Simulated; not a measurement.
**The aluminium atom (doublet): density functionals in def2-TZVP**

What do functionals of several rungs give for the aluminium atom (doublet)?

Method: def2-TZVP, all electrons in the functionals, frozen cores in the correlation of double hybrids and RPA; program: unnamed code, Gaussian basis.

Plan: SPW92, PBE, BLYP, revPBE, r2SCAN, B97M-V, PBE0, B3LYP, r2SCANh, r2SCAN0, BHLYP, CAM-B3LYP, wB97X-V, wB97M-V, HSE06, B2PLYP, PBE-QIDH, RPA-PBE.

### Step 1. The atom

A free atom, in its lowest state of this spin that the program finds.

1 atom, charge 0, spin multiplicity 2.

No dispersion term is added; B97M-V, wB97X-V, wB97M-V hold VV10 nonlocal correlation. B3LYP takes the VWN-RPA correlation. HSE06 is the plane-wave form.

### Step 2. SPW92 (unrestricted)

in.yaml reads:

```yaml
crystal:
  periodic: [false, false, false]
  atoms:
    - {symbol: Al, position_ang: [0.000000, 0.000000, 0.000000]}
basis:
  gaussian: {orbitals: def2-TZVP}
magnetization: {spin_polarized: true, initial_magnetization: 1}
hamiltonian: {xc: {name: SPW92}}
```

Run with:

```sh
> dft run in.yaml --threads 1 --pin off --events-out ev --progress --plain --max-ram 2393MiB
```

Log:

```text
Functional definition: SPW92
  name "SPW92"
  cite "Dirac, Proc. Camb. Phil. Soc. 26, 376 (1930) doi:10.1017/S0305004100016108"
  cite "Slater, Phys. Rev. 81, 385 (1951) doi:10.1103/PhysRev.81.385"
  cite "Perdew & Wang, Phys. Rev. B 45, 13244 (1992) doi:10.1103/PhysRevB.45.13244"
  exchange = slater_x
  correlation = pw_c
259 factors; their error is unknown
mean field evaluation 1: about -6566.2526 eV, gradient 2.1e0 eV
mean field evaluation 2: about -6566.2908 eV, gradient 6.2e-1 eV
mean field evaluation 4: about -6566.2895 eV, gradient 6.9e-2 eV
mean field evaluation 8: about -6566.2896 eV, gradient 1.3e-4 eV
mean field evaluation 16: about -6566.2896 eV, gradient 2.9e-5 eV
mean field evaluation 32: about -6566.2896 eV, gradient 2.8e-5 eV
mean field -6566.28957582 eV, -241.3066911206 hartree, gradient 7.8e-6 eV, S^2 0.751719; 2 other end points of the search recorded, 0 dependent functions left out
reference -6566.28959627 eV, -241.3066918719 hartree; 7, 6 occupied and 30, 31 virtual orbitals, 259 factors
Total energy: -6566.28959627 eV, -241.3066918719 hartree
```

Wall time 0.54 s (1 thread of Arm Neoverse N1, shared host).

From the report: ⟨S²⟩ of the determinant 0.752 (pure doublet: 0.75).

### Step 3. PBE (unrestricted)

Changes to in.yaml since step 2:

```diff
@@ -7,2 +7,3 @@
 magnetization: {spin_polarized: true, initial_magnetization: 1}
-hamiltonian: {xc: {name: SPW92}}
+hamiltonian: {xc: {name: PBE}}
+output: {orbitals: {seedname: orbitals}}
```

Launched as before.

Log:

```text
Functional definition: PBE
  name "PBE"
  cite "Perdew, Burke & Ernzerhof, Phys. Rev. Lett. 77, 3865 (1996) doi:10.1103/PhysRevLett.77.3865"
  parent pbe
  parameter kappa = 0.804
  parameter beta = 0.06672455060314922
  exchange = pbe_x(kappa = kappa, mu = beta*pi^2/3)
  correlation = pbe_c(beta = beta)
259 factors; their error is unknown
mean field evaluation 1: about -6591.3001 eV, gradient 1.8e0 eV
mean field evaluation 2: about -6591.3492 eV, gradient 5.2e-1 eV
mean field evaluation 4: about -6591.3524 eV, gradient 4.9e-2 eV
mean field evaluation 8: about -6591.3485 eV, gradient 3.7e-4 eV
mean field evaluation 16: about -6591.3485 eV, gradient 9.8e-5 eV
mean field evaluation 32: about -6591.3485 eV, gradient 3.1e-5 eV
mean field -6591.34851019 eV, -242.2275899729 hartree, gradient 1.2e-5 eV, S^2 0.755258; 3 other end points of the search recorded, 0 dependent functions left out
reference -6591.34853504 eV, -242.2275908863 hartree; 7, 6 occupied and 30, 31 virtual orbitals, 259 factors
Total energy: -6591.34853504 eV, -242.2275908863 hartree
```

Run time: 1.3 s. Hardware: 1 thread of Arm Neoverse N1, shared host.

From the report: ⟨S²⟩ of the determinant 0.755 (pure doublet: 0.75).

### Step 4. BLYP (unrestricted)

Changes to in.yaml since step 3:

```diff
@@ -7,3 +7,2 @@
 magnetization: {spin_polarized: true, initial_magnetization: 1}
-hamiltonian: {xc: {name: PBE}}
-output: {orbitals: {seedname: orbitals}}
+hamiltonian: {xc: {name: BLYP}}
```

Same command.

Log:

```text
Functional definition: BLYP
  name "BLYP"
  cite "Becke, Phys. Rev. A 38, 3098 (1988) doi:10.1103/PhysRevA.38.3098"
  cite "Lee, Yang & Parr, Phys. Rev. B 37, 785 (1988) doi:10.1103/PhysRevB.37.785"
  parameter beta = 0.0042
  parameter a = 0.04918
  parameter b = 0.132
  parameter c = 0.2533
  parameter d = 0.349
  exchange = b88_x(beta = beta)
  correlation = lyp_c(a = a, b = b, c = c, d = d)
259 factors; their error is unknown
mean field evaluation 1: about -6595.3017 eV, gradient 1.8e0 eV
mean field evaluation 2: about -6595.3484 eV, gradient 8.7e-1 eV
mean field evaluation 4: about -6595.3543 eV, gradient 4.5e-2 eV
mean field evaluation 8: about -6595.3504 eV, gradient 2.8e-4 eV
mean field evaluation 16: about -6595.3504 eV, gradient 6.3e-5 eV
mean field evaluation 32: about -6595.3504 eV, gradient 3.4e-5 eV
mean field -6595.35044080 eV, -242.3746582102 hartree, gradient 7.0e-6 eV, S^2 0.753850; 4 other end points of the search recorded, 0 dependent functions left out
reference -6595.35063556 eV, -242.3746653675 hartree; 7, 6 occupied and 30, 31 virtual orbitals, 259 factors
Total energy: -6595.35063556 eV, -242.3746653675 hartree
```

Wall time 1.5 s (1 thread of Arm Neoverse N1, shared host).

From the report: ⟨S²⟩ of the determinant 0.754 (pure doublet: 0.75).

### Step 5. revPBE (unrestricted)

Changes to in.yaml since step 4:

```diff
@@ -7,2 +7,2 @@
 magnetization: {spin_polarized: true, initial_magnetization: 1}
-hamiltonian: {xc: {name: BLYP}}
+hamiltonian: {xc: {name: revPBE}}
```

Launched as before.

Log:

```text
Functional definition: revPBE
  name "revPBE"
  cite "Zhang & Yang, Phys. Rev. Lett. 80, 890 (1998) doi:10.1103/PhysRevLett.80.890"
  cite "Perdew, Burke & Ernzerhof, Phys. Rev. Lett. 77, 3865 (1996) doi:10.1103/PhysRevLett.77.3865"
  parameter kappa = 1.245
  parameter beta = 0.06672455060314922
  exchange = pbe_x(kappa = kappa, mu = beta*pi^2/3)
  correlation = pbe_c(beta = beta)
259 factors; their error is unknown
mean field evaluation 1: about -6593.6531 eV, gradient 1.7e0 eV
mean field evaluation 2: about -6593.7035 eV, gradient 5.2e-1 eV
mean field evaluation 4: about -6593.7066 eV, gradient 4.9e-2 eV
mean field evaluation 8: about -6593.7027 eV, gradient 4.7e-4 eV
mean field evaluation 16: about -6593.7027 eV, gradient 1.3e-4 eV
mean field evaluation 32: about -6593.7026 eV, gradient 7.0e-2 eV
mean field -6593.70273470 eV, -242.3141061278 hartree, gradient 1.1e-5 eV, S^2 0.756189; 2 other end points of the search recorded, 0 dependent functions left out
reference -6593.70276556 eV, -242.3141072620 hartree; 7, 6 occupied and 30, 31 virtual orbitals, 259 factors
Total energy: -6593.70276556 eV, -242.3141072620 hartree
```

Wall time 1.1 s (1 thread of Arm Neoverse N1, shared host).

From the report: ⟨S²⟩ of the determinant 0.756 (pure doublet: 0.75).

### Step 6. r2SCAN (unrestricted)

Changes to in.yaml since step 5:

```diff
@@ -7,2 +7,2 @@
 magnetization: {spin_polarized: true, initial_magnetization: 1}
-hamiltonian: {xc: {name: revPBE}}
+hamiltonian: {xc: {name: r2SCAN}}
```

The command is unchanged.

Log:

```text
Functional definition: r2SCAN
  name "r2SCAN"
  cite "Furness, Kaplan, Ning, Perdew & Sun, J. Phys. Chem. Lett. 11, 8208 (2020) doi:10.1021/acs.jpclett.0c02405"
  cite "Furness, Kaplan, Ning, Perdew & Sun, J. Phys. Chem. Lett. 11, 9248 (2020) doi:10.1021/acs.jpclett.0c03077"
  parent r2scan
  parameter k0 = 0.174
  parameter k1 = 0.065
  parameter a1 = 4.9479
  exchange = r2scan_x(k0 = k0, k1 = k1, a1 = a1)
  correlation = r2scan_c
259 factors; their error is unknown
mean field evaluation 1: about -6594.0788 eV, gradient 2.0e0 eV
mean field evaluation 2: about -6594.1492 eV, gradient 6.0e-1 eV
mean field evaluation 4: about -6594.1537 eV, gradient 3.0e-2 eV
mean field evaluation 8: about -6594.1503 eV, gradient 1.2e-3 eV
mean field evaluation 16: about -6594.1503 eV, gradient 2.9e-2 eV
mean field -6594.15025650 eV, -242.3305522509 hartree, gradient 1.1e-5 eV, S^2 0.762158; 1 other end points of the search recorded, 0 dependent functions left out
reference -6594.15026802 eV, -242.3305526742 hartree; 7, 6 occupied and 30, 31 virtual orbitals, 259 factors
Total energy: -6594.15026802 eV, -242.3305526742 hartree
```

Wall time 2.3 s (1 thread of Arm Neoverse N1, shared host).

From the report: ⟨S²⟩ of the determinant 0.762 (pure doublet: 0.75).

### Step 7. B97M-V (unrestricted)

Changes to in.yaml since step 6:

```diff
@@ -7,2 +7,2 @@
 magnetization: {spin_polarized: true, initial_magnetization: 1}
-hamiltonian: {xc: {name: r2SCAN}}
+hamiltonian: {xc: {name: B97M-V}}
```

Same command.

Log, shortened:

```text
Functional definition: B97M-V
  name "B97M-V"
  cite "Mardirossian & Head-Gordon, J. Chem. Phys. 142, 074111 (2015) doi:10.1063/1.4907719"
  cite "Becke, J. Chem. Phys. 107, 8554 (1997) doi:10.1063/1.475007"
  cite "Vydrov & Van Voorhis, J. Chem. Phys. 133, 244103 (2010) doi:10.1063/1.3521275"
  # Of w^i u^j: cxij and so on, Table III.
[...]
  gx(w, u) = cx00 + cx01*u + cx02*u^2 + (cx10 + cx11*u)*w
  gss(w, u) = css00 + css02*u^2 + css10*w + (css32*w^3 + css42*w^4)*u^2
  gos(w, u) = cos00 + cos01*u + cos03*u^3 + cos10*w + cos32*w^3*u^2
[...]
      + integral(e_c_pw_mod_opposite_spin*gos(b97_w_opposite, b97_u_opposite)) + vv10(b, c)
259 factors; their error is unknown
[...]
mean field -6593.24786486 eV, -242.2973899698 hartree, gradient 3.7e-5 eV, S^2 0.752621; 2 other end points of the search recorded, 0 dependent functions left out
reference -6593.24790005 eV, -242.2973912628 hartree; 7, 6 occupied and 30, 31 virtual orbitals, 259 factors
Total energy: -6593.24790005 eV, -242.2973912628 hartree
```

It took 3.2 s on 1 thread of Arm Neoverse N1, shared host.

From the report: ⟨S²⟩ of the determinant 0.753 (pure doublet: 0.75).

### Step 8. PBE0 (unrestricted)

Changes to in.yaml since step 7:

```diff
@@ -7,2 +7,3 @@
 magnetization: {spin_polarized: true, initial_magnetization: 1}
-hamiltonian: {xc: {name: B97M-V}}
+hamiltonian: {xc: {name: PBE0}}
+output: {orbitals: {seedname: orbitals}}
```

Launched as before.

Log:

```text
Functional definition: PBE0
  name "PBE0"
  cite "Adamo & Barone, J. Chem. Phys. 110, 6158 (1999) doi:10.1063/1.478522"
  cite "Perdew, Burke & Ernzerhof, Phys. Rev. Lett. 77, 3865 (1996) doi:10.1103/PhysRevLett.77.3865"
  parent pbe
  parameter a = 0.25
  parameter kappa = 0.804
  parameter beta = 0.06672455060314922
  exchange = (1 - a)*pbe_x(kappa = kappa, mu = beta*pi^2/3) + a*exact_x
  correlation = pbe_c(beta = beta)
279 factors; their error is unknown
mean field evaluation 1: about -6591.8683 eV, gradient 1.7e0 eV
mean field evaluation 2: about -6591.9133 eV, gradient 4.3e-1 eV
mean field evaluation 4: about -6591.9168 eV, gradient 3.2e-2 eV
mean field evaluation 8: about -6591.9295 eV, gradient 5.9e-4 eV
mean field -6591.92950065 eV, -242.2489409787 hartree, gradient 4.0e-5 eV, S^2 0.757190; 0 other end points of the search recorded, 0 dependent functions left out
reference -6591.92951928 eV, -242.2489416632 hartree; 7, 6 occupied and 30, 31 virtual orbitals, 279 factors
Total energy: -6591.92951928 eV, -242.2489416632 hartree
```

Run time: 0.54 s. Hardware: 1 thread of Arm Neoverse N1, shared host.

From the report: ⟨S²⟩ of the determinant 0.757 (pure doublet: 0.75).

### Step 9. B3LYP (unrestricted)

Changes to in.yaml since step 8:

```diff
@@ -7,3 +7,2 @@
 magnetization: {spin_polarized: true, initial_magnetization: 1}
-hamiltonian: {xc: {name: PBE0}}
-output: {orbitals: {seedname: orbitals}}
+hamiltonian: {xc: {name: B3LYP}}
```

The command is unchanged.

Log, shortened:

```text
Functional definition: B3LYP
  name "B3LYP"
  cite "Stephens, Devlin, Chabalowski & Frisch, J. Phys. Chem. 98, 11623 (1994) doi:10.1021/j100096a001"
  cite "Becke, Phys. Rev. A 38, 3098 (1988) doi:10.1103/PhysRevA.38.3098"
  cite "Lee, Yang & Parr, Phys. Rev. B 37, 785 (1988) doi:10.1103/PhysRevB.37.785"
  cite "Vosko, Wilk & Nusair, Can. J. Phys. 58, 1200 (1980) doi:10.1139/p80-159"
[...]
259 factors; their error is unknown
[...]
mean field -6595.70174774 eV, -242.3875685022 hartree, gradient 2.1e-5 eV, S^2 0.754852; 1 other end points of the search recorded, 0 dependent functions left out
reference -6595.70189299 eV, -242.3875738402 hartree; 7, 6 occupied and 30, 31 virtual orbitals, 259 factors
Total energy: -6595.70189299 eV, -242.3875738402 hartree
```

Wall time 0.99 s (1 thread of Arm Neoverse N1, shared host).

From the report: ⟨S²⟩ of the determinant 0.755 (pure doublet: 0.75).

### Step 10. r2SCANh (unrestricted)

Changes to in.yaml since step 9:

```diff
@@ -7,2 +7,2 @@
 magnetization: {spin_polarized: true, initial_magnetization: 1}
-hamiltonian: {xc: {name: B3LYP}}
+hamiltonian: {xc: {name: r2SCANh}}
```

Launched as before.

Log, shortened:

```text
Functional definition: r2SCANh
  name "r2SCANh"
  cite "Bursch, Neugebauer, Ehlert & Grimme, J. Chem. Phys. 156, 134105 (2022) doi:10.1063/5.0086040"
  cite "Furness, Kaplan, Ning, Perdew & Sun, J. Phys. Chem. Lett. 11, 8208 (2020) doi:10.1021/acs.jpclett.0c02405"
  cite "Furness, Kaplan, Ning, Perdew & Sun, J. Phys. Chem. Lett. 11, 9248 (2020) doi:10.1021/acs.jpclett.0c03077"
  parent r2scan
[...]
259 factors; their error is unknown
[...]
mean field -6594.12200585 eV, -242.3295140585 hartree, gradient 1.3e-5 eV, S^2 0.762299; 2 other end points of the search recorded, 0 dependent functions left out
reference -6594.12201631 eV, -242.3295144429 hartree; 7, 6 occupied and 30, 31 virtual orbitals, 259 factors
Total energy: -6594.12201631 eV, -242.3295144429 hartree
```

Run time: 3.2 s. Hardware: 1 thread of Arm Neoverse N1, shared host.

From the report: ⟨S²⟩ of the determinant 0.762 (pure doublet: 0.75).

[end of part 1 of 2]
